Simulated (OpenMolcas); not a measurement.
# r2SCAN0/pcseg-1 run of C2H5Cl (SMILES CCCl)

We compute a single-point energy of C2H5Cl. 

Program for the calculation: OpenMolcas 26.06.

3 further runs of the same task are left out: 3 set aside as unsound or not needed.

**The experiment to reproduce.**

NIST CCCBDB quotes, for the gas: dipole moment 2.05 D.

The runs below are set against these values where they give the same quantity.

## 1. Starting point

C2H5Cl has 8 atoms, charge 0, and is taken as a singlet. SMILES: `CCCl`. The shape is that of a PBE0-D4/def2-TZVP optimisation.

Bond lengths: C1–C2 1.507 Å, C2–Cl3 1.788 Å, C1–H4 1.094 Å, C1–H5 1.091 Å, C1–H6 1.091 Å, C2–H7 1.089 Å, C2–H8 1.089 Å. Some angles: C1–C2–Cl3 111.4°, C1–C2–H7 111.9°, C1–C2–H8 111.9°, Cl3–C2–H7 106.3°, Cl3–C2–H8 106.3°, C2–C1–H4 109.6°, C2–C1–H5 111.0°, C2–C1–H6 111.0°, H7–C2–H8 108.7°, H4–C1–H5 108.4°.

## 2. The energy at r2SCAN0/pcseg-1

Input file job.inp:

```
>>> EXPORT MOLCAS_PRINT=2

&GATEWAY
  BasLib
  $CurrDir
  Coord
  8
  bohr
  C     -0.83716757     1.10700156    -0.58766703
  C      0.52354862    -1.17002393     0.44811076
  Cl     3.52775963    -0.32968162     1.74512428
  H     -2.66320992     0.52832963    -1.36470352
  H      0.25520751     2.00112548    -2.09026386
  H     -1.17274514     2.50394381     0.89098697
  H      0.89765770    -2.57195505    -1.01240187
  H     -0.53105084    -2.06872098     1.97083317
  Basis
  pcseg-1
  Group
  NoSym

&SEWARD

&SCF
  KSDFT
  HYB_MGGA_XC_R2SCAN0
  Thresholds
  1e-11 1e-08 1e-08 1e-07
  PrOrbitals
  0
```

The basis set pcseg-1 is read from a file made from the Basis Set Exchange's data (not shown).

On the command line:

```sh
export MOLCAS_MEM=1860
pymolcas job.inp > job.log
```

The program printed:

```text
--- Start Module: gateway ---

                                              &GATEWAY

                       available to each process: 1.9 GB of memory, 1 thread

 Basis Set     1 Label: C.PCSEG-1
 Basis set is read from library:.
 basistype.tbl is not found

 Basis Set     2 Label: CL.PCSEG-1
 Basis set is read from library:.
 basistype.tbl is not found

 Basis Set     3 Label: H.PCSEG-1
 Basis set is read from library:.
 basistype.tbl is not found

++    Symmetry information:
      ---------------------

                    Character Table for C1

                             E
                    a        1  x, y, xy, Rz, z, xz, Ry, yz, Rx, I
--

++    Basis set information:
      ----------------------

      Basis set label: C.PCSEG-1.........

      Electronic valence basis set:
      ------------------
      Associated Effective Charge   6.000000 au
      Associated Actual Charge      6.000000 au
      Nuclear Model: Point charge

      Shell  nPrim  nBasis  Cartesian Spherical Contaminant
         s       8       3        X
         p       4       2        X
         d       1       1                 X

      Basis set label: CL.PCSEG-1.........

      Electronic valence basis set:
      ------------------
      Associated Effective Charge  17.000000 au
      Associated Actual Charge     17.000000 au
      Nuclear Model: Point charge

      Shell  nPrim  nBasis  Cartesian Spherical Contaminant
         s      12       4        X
         p       9       3        X
         d       1       1                 X

      Basis set label: H.PCSEG-1.........

      Electronic valence basis set:
      ------------------
      Associated Effective Charge   1.000000 au
      Associated Actual Charge      1.000000 au
      Nuclear Model: Point charge

      Shell  nPrim  nBasis  Cartesian Spherical Contaminant
         s       4       2        X
         p       1       1        X
--

++    Molecular structure info:
      -------------------------

                    ************************************************
                    **** Cartesian Coordinates / bohr, angstrom ****
                    ************************************************

     Center  Label                x              y              z                     x              y              z
        1      C1              -0.837168       1.107002      -0.587667             -0.443010       0.585800      -0.310980
        2      C2               0.523549      -1.170024       0.448111              0.277050      -0.619150       0.237130
        3      CL3              3.527760      -0.329682       1.745124              1.866810      -0.174460       0.923480
        4      H4              -2.663210       0.528330      -1.364704             -1.409310       0.279580      -0.722170
        5      H5               0.255208       2.001125      -2.090264              0.135050       1.058950      -1.106120
        6      H6              -1.172745       2.503944       0.890987             -0.620590       1.325030       0.471490
        7      H7               0.897658      -2.571955      -1.012402              0.475020      -1.361020      -0.535740
        8      H8              -0.531051      -2.068721       1.970833             -0.281020      -1.094720       1.042920

                    ***************************************
                    *    InterNuclear Distances / bohr    *
                    ***************************************

               1 C1            2 C2            3 CL3           4 H4            5 H5            6 H6
    1 C1       0.000000
    2 C2       2.847671        0.000000
    3 CL3      5.153500        3.378417        0.000000
    4 H4       2.067142        4.040561        6.981068        0.000000
    5 H5       2.061683        4.070816        5.554499        3.348541        0.000000
    6 H6       2.061669        4.070822        5.554613        3.348533        3.343611        0.000000
    7 H7       4.089589        2.058753        4.421445        4.734518        4.742109        5.802948
    8 H8       4.089602        2.058767        4.421441        4.734615        5.802961        4.742057

               7 H7            8 H8
    7 H7       0.000000
    8 H8       3.345765        0.000000

                    *******************************************
                    *    InterNuclear Distances / angstrom    *
                    *******************************************

               1 C1            2 C2            3 CL3           4 H4            5 H5            6 H6
    1 C1       0.000000
    2 C2       1.506923        0.000000
    3 CL3      2.727115        1.787781        0.000000
    4 H4       1.093885        2.138173        3.694222        0.000000
    5 H5       1.090996        2.154183        2.939314        1.771971        0.000000
    6 H6       1.090988        2.154186        2.939375        1.771968        1.769363        0.000000
    7 H7       2.164117        1.089445        2.339728        2.505399        2.509416        3.070788
    8 H8       2.164124        1.089452        2.339726        2.505450        3.070795        2.509388

               7 H7            8 H8
    7 H7       0.000000
    8 H8       1.770503        0.000000

                    **************************************
                    *    Valence Bond Angles / degree    *
                    **************************************
                          Atom centers                 Phi
                      2 C2       1 C1       4 H4       109.57
                      2 C2       1 C1       5 H5       111.02
                      2 C2       1 C1       6 H6       111.02
                      4 H4       1 C1       5 H5       108.39
                      4 H4       1 C1       6 H6       108.39
                      5 H5       1 C1       6 H6       108.37
                      1 C1       2 C2       7 H7       111.92
                      1 C1       2 C2       8 H8       111.92
                      7 H7       2 C2       8 H8       108.70

           ***************************************************************
           *              Valence Dihedral Angles / degree               *
           ***************************************************************
                    Atom centers                       Phi1     Phi2     Theta
           4 H4       1 C1       2 C2       7 H7        109.57   111.92    61.15
           4 H4       1 C1       2 C2       8 H8        109.57   111.92   -61.15
           5 H5       1 C1       2 C2       7 H7        111.02   111.92   -58.54
           5 H5       1 C1       2 C2       8 H8        111.02   111.92   179.16
           6 H6       1 C1       2 C2       7 H7        111.02   111.92  -179.16
           6 H6       1 C1       2 C2       8 H8        111.02   111.92    58.54
--

            Nuclear Potential Energy            103.17490766 au

--- Stop Module: gateway /rc=_RC_ALL_IS_WELL_ ---

--- Start Module: seward ---

                                              &SEWARD

                       available to each process: 1.9 GB of memory, 1 thread

               SEWARD will generate:
                  Multipole Moment integrals up to order  2
                  Kinetic Energy integrals
                  Nuclear Attraction integrals (point charge)
                  One-Electron Hamiltonian integrals
                  Velocity integrals
                  Orbital angular momentum around (  1.8179  -0.1857   0.9020 )
                  Velocity quadrupole around (  1.8179  -0.1857   0.9020 )
                  Two-Electron Repulsion integrals

                   Integrals are discarded if absolute value <: 1.00E-14
                   Integral cutoff threshold is set to       <: 1.00E-16

            Nuclear Potential Energy            103.17490766 au

      Basis set specifications :
      Symmetry species         a
      Basis functions           71

--- Stop Module: seward /rc=_RC_ALL_IS_WELL_ ---
--- Module seward spent 1 second ---

--- Start Module: scf ---

                                                &SCF

                       available to each process: 1.9 GB of memory, 1 thread

 ###############################################################################
 ###     Minimized-density-differences option turned off!                    ###
 ###############################################################################
++    Input section:
      --------------

      Header of the integral files:

      Cartesian coordinates in angstrom:
      -----------------------------------------------------
      No.  Label        X            Y            Z
      -----------------------------------------------------
       1   C1        -0.44301000   0.58580000  -0.31098000
       2   C2         0.27705000  -0.61915000   0.23713000
       3   CL3        1.86681000  -0.17446000   0.92348000
       4   H4        -1.40931000   0.27958000  -0.72217000
       5   H5         0.13505000   1.05895000  -1.10612000
       6   H6        -0.62059000   1.32503000   0.47149000
       7   H7         0.47502000  -1.36102000  -0.53574000
       8   H8        -0.28102000  -1.09472000   1.04292000
      -----------------------------------------------------
      Nuclear repulsion energy =  103.17490766
--

++    Orbital specifications:
      -----------------------

      Symmetry species               1
                                     a
      Frozen orbitals                0
      Occupied orbitals             17
      Secondary orbitals            54
      Deleted orbitals               0
      Total number of orbitals      71
      Number of basis functions     71
--

      Molecular charge                           0.000

      Numerical integration parameters
      --------------------------------
      Radial quadrature type:                         MHL
      Size of radial grid:                            75
      Lebedev angular grid:                           29
      Angular grid pruned with the crowding factor:  3.00E+00
                                 and fading factor:  6.00E+00
      Screening threshold for integral computation:   1.00E-12
      Radial quadrature accuracy:                     1.00E-25
      Maximum batch size:                             128
      AO values are stored on disk
      The same grid will be used for all iterations.

      DFT functional specifications
      -----------------------------
      Using Libxc version: 6.2.2
      Please cite the following reference:
      S. Lehtola, C. Steigemann, M. J.T. Oliveira, and M. A.L. Marques.,  SoftwareX 7, 1–5 (2018) doi:10.1016/j.softx.2017.11.002

      * r2SCAN0: r2SCAN hybrid like PBE0 with 25% exact exchange

++    Optimization specifications:
      ----------------------------

      SCF Algorithm: Conventional
      D(i)-D(i-1) density differences are used
      Number of density matrices in core                 5
      Maximum number of NDDO SCF iterations            400
      Maximum number of HF SCF iterations              400
      Threshold for SCF energy change             1.00E-11
      Threshold for density matrix                1.00E-08
      Threshold for Fock matrix                   1.00E-08
      Threshold for linear dependence             1.00E-09
      Threshold at which DIIS is turned on        1.50E-01
      Maximum depth in the DIIS procedure                5
      Maximum depth in the BFGS Hessian update          30
      Threshold at which QNR/C2DIIS is turned on  7.50E-02
      Threshold for Norm(delta) (QNR/C2DIIS)      1.00E-07
      All orbitals punched on: SCFORB
--

      Input vectors read from INPORB
      Orbital file label: *Guess orbitals

++ Convergence information
                                   [...]      iterations: Energy and convergence statistics

Iter     Tot. [...]      One-elec.       Two-elec.     Energy      Max Dij or  Max Fij      DNorm      TNorm      AccCon     Time
         Energy          Energy          Energy        Change      Delta Norm                                                in Sec.
   1  -539.041814192  -972.919332263   330.702610408   0.00E+00    2.87E-01*   9.96E-02*    8.01E+00   1.40E+02   None         1.
   2  -539.126768204  -979.670774483   337.369098616  -8.50E-02*   1.48E-01*   7.69E-02*    2.02E+00   1.42E+02   EDIIS        0.
   3  -539.254763628  -975.818880871   333.389209579  -1.28E-01*   2.85E-02*   2.03E-02*    8.92E-01   1.41E+02   c2DIIS       0.
   4  -539.290625414  -976.423482818   333.957949741  -3.59E-02*   2.42E-02*   5.08E-03*    2.07E-01   1.41E+02   QNRc2DIIS    0.
   5  -539.290666056  -976.885466129   334.419892410  -4.06E-05*   1.20E-02*   4.51E-03*    1.19E-01   1.41E+02   QNRc2DIIS    0.
   6  -539.291095066  -976.718352606   334.252349877  -4.29E-04*   1.51E-03*   5.55E-04*    5.83E-02   1.41E+02   QNRc2DIIS    0.
   7  -539.291101066  -976.683779822   334.217771093  -6.00E-06*   2.58E-04*   9.39E-05*    6.88E-03   1.41E+02   QNRc2DIIS    0.
   8  -539.291101169  -976.687294803   334.221285971  -1.03E-07*   9.64E-05*   3.26E-05*    1.20E-03   1.41E+02   QNRc2DIIS    0.
   9  -539.291101192  -976.687588387   334.221579531  -2.32E-08*   2.51E-05*   8.04E-06*    4.44E-04   1.41E+02   QNRc2DIIS    0.
  10  -539.291101193  -976.687252961   334.221244104  -1.13E-09*   6.43E-06*   1.93E-06*    1.29E-04   1.41E+02   QNRc2DIIS    0.
  11  -539.291101193  -976.687322457   334.221313600  -9.33E-11*   1.12E-06*   5.78E-07*    3.61E-05   1.41E+02   QNRc2DIIS    0.
  12  -539.291101193  -976.687315267   334.221306410  -2.05E-12    1.56E-07*   6.90E-08*    6.48E-06   1.41E+02   QNRc2DIIS    0.
  13  -539.291101193  -976.687316415   334.221307558  -1.59E-12    2.20E-08    7.35E-09     8.75E-07   1.41E+02   QNRc2DIIS    0.

       Convergence after  13 Iterations
--

 *****************************************************************************************************************************
 *                                             SCF/KS-DFT Program, Final results                                             *
 *                                                       Final Results                                                       *
 *****************************************************************************************************************************

::    Total KS-DFT energy                            -539.2911011932
      One-electron energy                            -976.6873164148
      Two-electron energy                             334.2213075583
      Nuclear repulsion energy                        103.1749076633
      Kinetic energy (interpolated)                   538.6055418781
      Virial theorem                                    1.0012728412
      Total spin, S(S+1)                                0.0000000000
      Total spin, S                                     0.0000000000
      Max non-diagonal density matrix element           0.0000000138
      Max non-diagonal Fock matrix element              0.0000000012

      No orbitals printed

++    Molecular charges:
      ------------------

      Mulliken charges per centre
      ---------------------------

                C1      C2      CL3     H4      H5      H6      H7      H8
      Total    6.2824  6.2614 17.1739  0.8733  0.8652  0.8652  0.8393  0.8393

      N-E     -0.2824 -0.2614 -0.1739  0.1267  0.1348  0.1348  0.1607  0.1607

      Total electronic charge=   34.000000

      Total            charge=   -0.000000
--

++    Molecular properties:
      ---------------------

      Charge (e):
                      =   -0.0000
      Dipole Moment (debye):
      Origin of the operator (angstrom)=    0.9620   -0.0983    0.4773
                   X= -2.0858E+00               Y= -3.6213E-01               Z= -9.3786E-01           Total=  2.3155E+00
      Quadrupole Moment (debye*angstrom):
      Origin of the operator (angstrom)=    0.9620   -0.0983    0.4773
                  XX= -2.6310E+01              XY=  6.2617E-01              XZ= -2.1711E-02              YY= -2.6392E+01
                  YZ=  2.8417E-01              ZZ= -2.6544E+01
      In traceless form (debye*angstrom)
                  XX=  1.5779E-01              XY=  9.3926E-01              XZ= -3.2566E-02              YY=  3.4711E-02
                  YZ=  4.2626E-01              ZZ= -1.9250E-01
--

--- Stop Module: scf /rc=_RC_ALL_IS_WELL_ ---
--- Module scf spent 6 seconds ---

.##################.
.# Happy landing! #.
.##################.

    Timing: Wall=8.13 User=6.95 System=1.12
```

Run time: 8.4 s. Hardware: 1 thread of Arm Neoverse V2, shared host; peak memory 0.42 GiB.

## 3. Summary of results

Level: r2SCAN0/pcseg-1.

| quantity | value |
| --- | --- |
| total energy | -539.29110 Eh |
| dipole moment | 2.32 D |
| HOMO energy | -8.63 eV |
| LUMO energy | 1.11 eV |
| HOMO–LUMO gap | 9.73 eV |

What this shows: Mulliken charges run from -0.28 on C1 to +0.16 on H7; they depend strongly on the basis. Experiment gives 2.05 D for the dipole moment (NIST CCCBDB), so the computed value is 0.27 D (13 %) too high.
